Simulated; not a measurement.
According to the unnamed program at the HSE06 level (PAW), SrTiO3 in the cubic perovskite structure (Pm-3m) relaxes to a = 3.895 Å. Sr has 12 nearest neighbours from 2.75 Å (cuboctahedral); Ti has 6 nearest neighbours from 1.95 Å (octahedral).

The Kohn–Sham gap is 3.36 eV (indirect). The valence maximum lies at R and the conduction minimum at Γ. Gap from HSE06 with spin–orbit coupling: 3.33 eV (at the special points and the edges found without it).

The bulk modulus is 194 GPa. Bader charges are Sr +1.64, Ti +2.42, O -1.35 e.

Measured, for comparison: gap (eV) 3.59 [indirect; static lattice; as given in Anna Miglio, Véronique Brousseau-Couture, Emile Godbout et al., npj Computational Materials (2020), arXiv:2011.12765] against 3.36 (3.33 with spin–orbit coupling); a (Å) 3.890 [0 K or low temperature; 0 K; as given in D. I. Bilc, R. Orlando, R. Shaltaf et al., Physical Review B (2008), arXiv:0805.0753] against 3.895. The calculation is for a static lattice.

The cell was relaxed with HSE06 under the symmetry of its start. The run is not spin-polarised. The hybrid was solved on a coarse mesh, the path and, where they were found, the r²SCAN edge points; its band edges are the extreme levels among these. Spin–orbit coupling is left out wherever it is not named.

Potentials: the earlier of the program's two PAW sets. The files were generated under PBE; for other functionals the program regenerates the frozen cores, and for LDA and PBEsol the local potential too.
